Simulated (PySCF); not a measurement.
**C4H4S: NMR shifts, electronic excitations and K edges in gas and solvents**

Aim: compute the NMR shifts, electronic excitations and K edges of C4H4S (`c1ccsc1`), and see what a dielectric continuum does where one was used.

The runs use PySCF 2.14.0, with density-fitted response routines of our own; the level of theory stands in each step. All values are computed, except where a source is named. Atoms count from 0, in the outputs and in this text.

**Experimental background.**

From H. L. Retcofsky, R. A. Friedel, J. Am. Chem. Soc. 94 (1972) 6579, for a solution: 33S shift of S3 against CS2 220 ppm.

NIST CCCBDB Release 22 (SRD 101), experimental dipoles reports, for the gas: dipole moment 0.55 D.

From NIST CCCBDB Release 22 (SRD 101), experimental polarizabilities, for the gas: polarisability 9.01 Å³.

From Loos, Lipparini, Boggio-Pasqua, Scemama, Jacquemin (2019), arXiv:1912.04173, literature columns, for the gas: excitation to 3B 2(pi->pi*) 3.74 eV; excitation to 3A 1(pi->pi*) 4.62 eV; excitation to 1A 1(pi->pi*, first) 5.16 eV; excitation to 1B 2(pi->pi*) 5.99 eV.

The results are compared with them further down.

## 1. The molecule as given

9 atoms, charge 0, multiplicity 1; geometry from: GFN2-xTB. The atoms were then displaced at random by about 0.01 Å, so the start is not that level's minimum.

Bonds of the start (Å): C0–C1 1.39, C1–C2 1.35, C2–S3 1.69, S3–C4 1.75, C4–C0 1.38, C0–H5 1.07, C1–H6 1.08, C2–H7 1.11, C4–H8 1.08.

## 2. Optimising the geometry at PBE0-D3(BJ)/def2-SVP

Job settings and geometry (Å):

```
{"job": {"xc": "PBE0", "basis": "def2-SVP", "d3": "d3bj", "grid": 1, "shake": 0.01, "kind": "geom"}, "charge": 0, "multiplicity": 1}
C     -0.724830    -0.680140    -0.008750
C      0.661260    -0.741160    -0.015810
C      1.237250     0.481600    -0.004040
S      0.136830     1.760820     0.019140
C     -1.192710     0.619550    -0.004370
H     -1.397240    -1.507640    -0.027550
H      1.221450    -1.665450    -0.027050
H      2.317990     0.727100     0.004030
H     -2.202190     0.988170     0.030670
```

Command:

```
OMP_NUM_THREADS=1 python probes_run.py task.json out
```

The driver reads the jobs from task.json and runs them one after another.

Log:

```text
step   0  E = -552.45101373  max force = 0.041269
step   1  E = -552.44611911  max force = 0.029500
step   2  E = -552.44817814  max force = 0.024721
step   3  E = -552.45329144  max force = 0.010351
step   4  E = -552.45348887  max force = 0.016163
step   5  E = -552.45465421  max force = 0.005172
step   6  E = -552.45506118  max force = 0.001865
step   7  E = -552.45512400  max force = 0.000646
step   8  E = -552.45512689  max force = 0.000223
optimisation converged
```

Wall time 24 s (1 thread of Arm Neoverse V1, shared host); peak memory 0.39 GiB.

Step by step: (the energy doesn't fall at every step)

```tsv
step	energy from step 0 (eV)	largest force component (eV/Å)
0	0.0000	2.1221
1	0.1332	1.5170
2	0.0772	1.2712
3	-0.0620	0.5323
4	-0.0674	0.8311
5	-0.0991	0.2660
6	-0.1101	0.0959
7	-0.1118	0.0332
8	-0.1119	0.0115
```

Close pairs (by a distance rule), those that changed most:

```tsv
bond	before (Å)	after (Å)	change (Å)
C0–C1	1.387	1.424	+0.037
S3–C4	1.752	1.717	-0.035
C2–S3	1.688	1.717	+0.030
C0–H5	1.066	1.091	+0.024
C2–H7	1.108	1.089	-0.019
C1–C2	1.352	1.370	+0.019
C4–H8	1.075	1.089	+0.014
C0–C4	1.381	1.370	-0.011
```

The final coordinates are the input of the step that follows.

```tsv
at the end point	value
point group (found at 0.08 Å tolerance)	C2v
rotational constants (GHz, main isotopes)	8.043, 5.408, 3.234
dipole moment (D)	0.46
```

## 3. Nuclear shieldings: PBE0/pcSseg-1 in chloroform

Job settings and geometry (Å):

```
{"job": {"kind": "nmr", "xc": "PBE0", "basis": "pcSseg-1", "solvent": "chloroform", "pop": true}, "charge": 0, "multiplicity": 1}
C     -0.681716    -0.530033     0.543375
C      0.685188    -0.707582     0.185015
C      1.159496     0.316457    -0.592241
S     -0.053286     1.494229    -0.892819
C     -1.212097     0.623027     0.026882
H     -1.250176    -1.227928     1.159632
H      1.293993    -1.559564     0.490753
H      2.158690     0.439922    -1.007859
H     -2.224457     1.008669     0.139802
```

With the program's defaults for keys left out, this is: GIAO PBE0/pcSseg-1 NMR shielding, non-relativistic, IEF-PCM chloroform.

Log:

```text
coarse grid: 8448 points
cycle   1  E = -552.5920882627  dE =  8.328e-01  |g| = 2.873e-01  |ddm| = 2.964e+00
cycle   2  E = -552.5788633999  dE =  1.322e-02  |g| = 3.627e-01  |ddm| = 6.018e-01
cycle   3  E = -552.6144785246  dE = -3.562e-02  |g| = 4.784e-02  |ddm| = 3.770e-01
cycle   4  E = -552.6150291520  dE = -5.506e-04  |g| = 2.121e-02  |ddm| = 6.754e-02
cycle   5  E = -552.6151353552  dE = -1.062e-04  |g| = 5.813e-03  |ddm| = 2.035e-02
cycle   6  E = -552.6151433955  dE = -8.040e-06  |g| = 1.376e-03  |ddm| = 6.671e-03
final grid: 78072 points
cycle   7  E = -552.6476965873  dE = -1.022e-05  |g| = 8.455e-03  |ddm| = 2.490e-02
cycle   8  E = -552.6476807676  dE =  1.582e-05  |g| = 1.141e-02  |ddm| = 1.830e-02
cycle   9  E = -552.6477147059  dE = -3.394e-05  |g| = 5.701e-04  |ddm| = 1.126e-02
cycle  10  E = -552.6477147774  dE = -7.144e-08  |g| = 2.588e-04  |ddm| = 7.047e-04
cycle  11  E = -552.6477147942  dE = -1.685e-08  |g| = 3.009e-05  |ddm| = 2.134e-04
cycle  12  E = -552.6477147944  dE = -1.985e-10  |g| = 1.016e-05  |ddm| = 3.735e-05
converged SCF energy = -552.6477147944

GIAO shielding tensors (ppm)
atom      isotropic    diamagn.    paramagn.     s11        s22        s33       span
  0 C       52.300     252.128    -199.829    -33.032     37.267    152.663    185.695
  1 C       52.285     252.111    -199.827    -33.053     37.239    152.668    185.720
  2 C       50.879     258.546    -207.668    -40.535     47.774    145.398    185.933
  3 S      278.401    1055.851    -777.450    142.277    277.251    415.675    273.398
  4 C       50.891     258.604    -207.713    -40.519     47.765    145.426    185.945
  5 H       23.897      30.065      -6.168     20.791     23.905     26.995      6.204
  6 H       23.898      30.079      -6.181     20.791     23.905     26.996      6.205
  7 H       23.861      29.855      -5.994     20.803     24.152     26.628      5.824
  8 H       23.863      29.844      -5.981     20.803     24.154     26.631      5.829
```

Wall time 6.6 s (1 thread of Arm Neoverse V1, shared host); peak memory 0.55 GiB.

The references, computed at this level on geometries of the same kind, shield at (ppm): 1H TMS 31.25, 13C TMS 185.2, 33S CS2 495. Their shielding less the atom's gives the shift. The references are single molecules in the same continuum. Atoms listed in one row are averaged.

```tsv
atoms	environment	σ (ppm)	δ (ppm)	measured
C2, C4	aromatic CH next to the ring sulfur	50.9	134.3	–
C0, C1	aromatic CH	52.3	132.9	–
H7, H8	hydrogen on an aromatic CH next to the ring sulfur	23.86	7.39	–
H5, H6	hydrogen on an aromatic CH	23.90	7.35	–
S3	aromatic ring sulfur	278	217	220
```

Sources of the measured values: solution, CS2 (90 %); H. L. Retcofsky, R. A. Friedel, J. Am. Chem. Soc. 94 (1972) 6579, against CS2.

The run also stored atomic charges by several schemes (e):

```tsv
atoms	Mulliken	IAO	Hirshfeld	ESP fit
C0, C1	-0.09	-0.19	-0.08	-0.15
C2, C4	-0.30	-0.33	-0.09	-0.28
S3	0.23	0.34	0.09	0.07
```

Mayer bond orders: C0–C1 1.27, C1–C2 1.57, C2–S3 1.17, S3–C4 1.17, C4–C0 1.57.

Ring of atoms C0, C1, C2, S3, C4: NICS(0) -13.3, NICS(1) -12.0, NICS(1)zz -29.4 ppm (means of both faces).

## 4. NMR shieldings: PBE0/pcSseg-1 in cyclohexane

The job, as its differences from that of step 3:

```diff
@@ -1,2 +1,2 @@
-{"job": {"kind": "nmr", "xc": "PBE0", "basis": "pcSseg-1", "solvent": "chloroform", "pop": true}, "charge": 0, "multiplicity": 1}
+{"job": {"kind": "nmr", "xc": "PBE0", "basis": "pcSseg-1", "solvent": "cyclohexane", "pop": false}, "charge": 0, "multiplicity": 1}
 C     -0.681716    -0.530033     0.543375
```

With the program's defaults for keys left out, this is: GIAO PBE0/pcSseg-1 NMR shielding, non-relativistic, IEF-PCM cyclohexane.

Log:

```text
coarse grid: 8448 points
cycle   1  E = -552.5898395662  dE =  8.350e-01  |g| = 2.920e-01  |ddm| = 2.964e+00
cycle   2  E = -552.5734196358  dE =  1.642e-02  |g| = 3.805e-01  |ddm| = 6.345e-01
cycle   3  E = -552.6126699100  dE = -3.925e-02  |g| = 5.473e-02  |ddm| = 4.148e-01
cycle   4  E = -552.6134323747  dE = -7.625e-04  |g| = 2.285e-02  |ddm| = 7.986e-02
cycle   5  E = -552.6135563939  dE = -1.240e-04  |g| = 6.263e-03  |ddm| = 2.242e-02
cycle   6  E = -552.6135658408  dE = -9.447e-06  |g| = 1.580e-03  |ddm| = 7.563e-03
final grid: 78072 points
cycle   7  E = -552.6461329267  dE = -9.616e-06  |g| = 8.712e-03  |ddm| = 2.490e-02
cycle   8  E = -552.6461140062  dE =  1.892e-05  |g| = 1.204e-02  |ddm| = 1.936e-02
cycle   9  E = -552.6461520004  dE = -3.799e-05  |g| = 7.612e-04  |ddm| = 1.239e-02
cycle  10  E = -552.6461521431  dE = -1.427e-07  |g| = 2.970e-04  |ddm| = 9.698e-04
cycle  11  E = -552.6461521652  dE = -2.211e-08  |g| = 2.950e-05  |ddm| = 2.441e-04
cycle  12  E = -552.6461521653  dE = -1.844e-10  |g| = 1.063e-05  |ddm| = 3.989e-05
converged SCF energy = -552.6461521653

GIAO shielding tensors (ppm)
atom      isotropic    diamagn.    paramagn.     s11        s22        s33       span
  0 C       52.625     252.121    -199.496    -32.601     38.036    152.439    185.039
  1 C       52.610     252.105    -199.495    -32.622     38.008    152.443    185.065
  2 C       51.206     258.591    -207.385    -40.410     48.789    145.239    185.649
  3 S      276.873    1055.864    -778.992    140.171    274.426    416.021    275.850
  4 C       51.218     258.648    -207.430    -40.394     48.781    145.267    185.660
  5 H       23.982      30.123      -6.141     20.895     23.985     27.066      6.171
  6 H       23.982      30.137      -6.155     20.895     23.985     27.067      6.172
  7 H       23.966      29.967      -6.001     20.956     24.250     26.694      5.738
  8 H       23.968      29.955      -5.987     20.955     24.252     26.697      5.742
```

Wall time 5.4 s (1 thread of Arm Neoverse V1, shared host); peak memory 0.55 GiB.

This run: δ C2 133.6, C0 132.2, S3 219, H7 7.29, H5 7.27 ppm (means over like atoms).

## 5. Shielding tensors: PBE0/pcSseg-1 in dimethylsulfoxide

The job, as its differences from that of step 4:

```diff
@@ -1,2 +1,2 @@
-{"job": {"kind": "nmr", "xc": "PBE0", "basis": "pcSseg-1", "solvent": "cyclohexane", "pop": false}, "charge": 0, "multiplicity": 1}
+{"job": {"kind": "nmr", "xc": "PBE0", "basis": "pcSseg-1", "solvent": "dimethylsulfoxide", "pop": false}, "charge": 0, "multiplicity": 1}
 C     -0.681716    -0.530033     0.543375
```

Level: GIAO PBE0/pcSseg-1 NMR shielding, non-relativistic, IEF-PCM dimethylsulfoxide.

Log:

```text
coarse grid: 8448 points
cycle   1  E = -552.5940947805  dE =  8.309e-01  |g| = 2.835e-01  |ddm| = 2.963e+00
cycle   2  E = -552.5832794924  dE =  1.082e-02  |g| = 3.485e-01  |ddm| = 5.759e-01
cycle   3  E = -552.6160859997  dE = -3.281e-02  |g| = 4.325e-02  |ddm| = 3.486e-01
cycle   4  E = -552.6165186476  dE = -4.326e-04  |g| = 1.987e-02  |ddm| = 5.979e-02
cycle   5  E = -552.6166111707  dE = -9.252e-05  |g| = 5.510e-03  |ddm| = 1.878e-02
cycle   6  E = -552.6166183608  dE = -7.190e-06  |g| = 1.238e-03  |ddm| = 6.099e-03
final grid: 78072 points
cycle   7  E = -552.6491584096  dE = -1.066e-05  |g| = 8.269e-03  |ddm| = 2.497e-02
cycle   8  E = -552.6491447708  dE =  1.364e-05  |g| = 1.096e-02  |ddm| = 1.750e-02
cycle   9  E = -552.6491758332  dE = -3.106e-05  |g| = 4.439e-04  |ddm| = 1.045e-02
cycle  10  E = -552.6491758720  dE = -3.885e-08  |g| = 2.252e-04  |ddm| = 5.426e-04
cycle  11  E = -552.6491758847  dE = -1.270e-08  |g| = 3.101e-05  |ddm| = 1.850e-04
cycle  12  E = -552.6491758850  dE = -2.188e-10  |g| = 9.731e-06  |ddm| = 3.584e-05
converged SCF energy = -552.6491758850

GIAO shielding tensors (ppm)
atom      isotropic    diamagn.    paramagn.     s11        s22        s33       span
  0 C       51.997     252.127    -200.130    -33.417     36.544    152.864    186.280
  1 C       51.980     252.109    -200.130    -33.442     36.511    152.869    186.311
  2 C       50.553     258.496    -207.943    -40.685     46.814    145.530    186.216
  3 S      279.595    1055.826    -776.231    144.137    279.427    415.220    271.083
  4 C       50.569     258.557    -207.988    -40.666     46.810    145.563    186.230
  5 H       23.819      30.014      -6.194     20.695     23.833     26.930      6.235
  6 H       23.820      30.026      -6.206     20.695     23.833     26.931      6.236
  7 H       23.765      29.755      -5.990     20.666     24.063     26.566      5.900
  8 H       23.766      29.744      -5.978     20.665     24.065     26.569      5.904
```

It took 5.4 s on 1 thread of Arm Neoverse V1, shared host; peak memory 0.55 GiB.

In short: δ C2 134.9, C0 133.5, S3 216, H7 7.47, H5 7.42 ppm (means over like atoms).

## 6. NMR shieldings: WP04/pcSseg-1 in chloroform

The job, as its differences from that of step 5:

```diff
@@ -1,2 +1,2 @@
-{"job": {"kind": "nmr", "xc": "PBE0", "basis": "pcSseg-1", "solvent": "dimethylsulfoxide", "pop": false}, "charge": 0, "multiplicity": 1}
+{"job": {"kind": "nmr", "xc": "WP04", "basis": "pcSseg-1", "solvent": "chloroform", "pop": false}, "charge": 0, "multiplicity": 1}
 C     -0.681716    -0.530033     0.543375
```

Level: GIAO WP04/pcSseg-1 NMR shielding, non-relativistic, IEF-PCM chloroform.

Log:

```text
coarse grid: 8448 points
cycle   1  E = -560.5617630426  dE =  7.277e-01  |g| = 4.999e-01  |ddm| = 3.029e+00
cycle   2  E = -560.5032913002  dE =  5.847e-02  |g| = 6.640e-01  |ddm| = 1.029e+00
cycle   3  E = -560.6238606989  dE = -1.206e-01  |g| = 1.220e-01  |ddm| = 7.035e-01
cycle   4  E = -560.6274078617  dE = -3.547e-03  |g| = 3.689e-02  |ddm| = 1.596e-01
cycle   5  E = -560.6277325654  dE = -3.247e-04  |g| = 1.363e-02  |ddm| = 3.881e-02
cycle   6  E = -560.6277737952  dE = -4.123e-05  |g| = 3.858e-03  |ddm| = 1.292e-02
cycle   7  E = -560.6277774801  dE = -3.685e-06  |g| = 1.041e-04  |ddm| = 3.474e-03
final grid: 78072 points
cycle   8  E = -560.6740647010  dE = -2.408e-05  |g| = 5.908e-03  |ddm| = 2.660e-02
cycle   9  E = -560.6740520331  dE =  1.267e-05  |g| = 8.985e-03  |ddm| = 1.278e-02
cycle  10  E = -560.6740738960  dE = -2.186e-05  |g| = 8.451e-04  |ddm| = 8.817e-03
cycle  11  E = -560.6740740812  dE = -1.853e-07  |g| = 3.275e-04  |ddm| = 1.207e-03
cycle  12  E = -560.6740741067  dE = -2.544e-08  |g| = 9.977e-05  |ddm| = 3.037e-04
cycle  13  E = -560.6740741089  dE = -2.281e-09  |g| = 2.069e-05  |ddm| = 9.054e-05
cycle  14  E = -560.6740741090  dE = -9.720e-11  |g| = 4.308e-06  |ddm| = 2.185e-05
converged SCF energy = -560.6740741090

GIAO shielding tensors (ppm)
atom      isotropic    diamagn.    paramagn.     s11        s22        s33       span
  0 C       40.147     253.083    -212.937    -46.149     26.640    139.948    186.097
  1 C       40.131     253.077    -212.945    -46.172     26.612    139.954    186.126
  2 C       36.478     259.154    -222.676    -56.483     34.455    131.461    187.944
  3 S      233.937    1059.561    -825.625     93.841    244.506    363.462    269.621
  4 C       36.493     259.193    -222.700    -56.460     34.449    131.490    187.951
  5 H       24.538      30.775      -6.237     21.711     24.553     27.349      5.638
  6 H       24.538      30.795      -6.257     21.711     24.553     27.350      5.639
  7 H       24.407      30.315      -5.907     21.643     24.650     26.930      5.287
  8 H       24.409      30.292      -5.883     21.642     24.653     26.932      5.290
```

Run time: 5.7 s. Hardware: 1 thread of Arm Neoverse V1, shared host; peak memory 0.55 GiB.

This run: δ C2 136.6, C0 133.0, S3 228, H7 7.14, H5 7.01 ppm (means over like atoms).

## 7. NMR shieldings: wB97X-D/pcSseg-1 in chloroform

The job, as its differences from that of step 6:

```diff
@@ -1,2 +1,2 @@
-{"job": {"kind": "nmr", "xc": "WP04", "basis": "pcSseg-1", "solvent": "chloroform", "pop": false}, "charge": 0, "multiplicity": 1}
+{"job": {"kind": "nmr", "xc": "wB97X-D", "basis": "pcSseg-1", "solvent": "chloroform", "pop": false}, "charge": 0, "multiplicity": 1}
 C     -0.681716    -0.530033     0.543375
```

Level: GIAO wB97X-D/pcSseg-1 NMR shielding, non-relativistic, IEF-PCM chloroform.

Log:

```text
coarse grid: 8448 points
cycle   1  E = -552.8603294878  dE =  1.003e+00  |g| = 2.155e-01  |ddm| = 2.909e+00
cycle   2  E = -552.8724458748  dE = -1.212e-02  |g| = 1.370e-01  |ddm| = 3.848e-01
cycle   3  E = -552.8766566298  dE = -4.211e-03  |g| = 4.543e-02  |ddm| = 1.363e-01
cycle   4  E = -552.8772515694  dE = -5.949e-04  |g| = 7.760e-03  |ddm| = 5.852e-02
cycle   5  E = -552.8772717681  dE = -2.020e-05  |g| = 1.752e-03  |ddm| = 1.611e-02
cycle   6  E = -552.8772728142  dE = -1.046e-06  |g| = 5.802e-04  |ddm| = 3.224e-03
final grid: 78072 points
cycle   7  E = -552.9118552191  dE = -1.133e-04  |g| = 3.722e-03  |ddm| = 3.785e-02
cycle   8  E = -552.9118572187  dE = -2.000e-06  |g| = 2.497e-03  |ddm| = 6.963e-03
cycle   9  E = -552.9118585124  dE = -1.294e-06  |g| = 4.586e-04  |ddm| = 2.561e-03
cycle  10  E = -552.9118585866  dE = -7.420e-08  |g| = 1.581e-04  |ddm| = 8.354e-04
cycle  11  E = -552.9118585940  dE = -7.400e-09  |g| = 5.597e-05  |ddm| = 2.837e-04
cycle  12  E = -552.9118585951  dE = -1.077e-09  |g| = 1.606e-05  |ddm| = 9.288e-05
cycle  13  E = -552.9118585953  dE = -1.842e-10  |g| = 6.333e-06  |ddm| = 5.187e-05
converged SCF energy = -552.9118585953

GIAO shielding tensors (ppm)
atom      isotropic    diamagn.    paramagn.     s11        s22        s33       span
  0 C       51.175     252.806    -201.631    -36.687     37.270    152.941    189.628
  1 C       51.157     252.790    -201.633    -36.715     37.234    152.951    189.666
  2 C       48.516     259.080    -210.564    -45.991     45.640    145.899    191.890
  3 S      275.705    1056.242    -780.536    133.057    286.349    407.711    274.655
  4 C       48.516     259.143    -210.627    -45.981     45.591    145.940    191.922
  5 H       24.032      30.140      -6.108     20.966     23.986     27.145      6.179
  6 H       24.032      30.154      -6.122     20.966     23.986     27.145      6.179
  7 H       23.935      29.872      -5.937     20.962     24.226     26.616      5.654
  8 H       23.937      29.860      -5.924     20.962     24.228     26.620      5.658
```

Wall time 7.2 s (1 thread of Arm Neoverse V1, shared host); peak memory 0.56 GiB.

This run: δ C2 136.8, C0 134.1, S3 218, H7 7.43, H5 7.33 ppm (means over like atoms).

(Continued in part 2 of 2.)
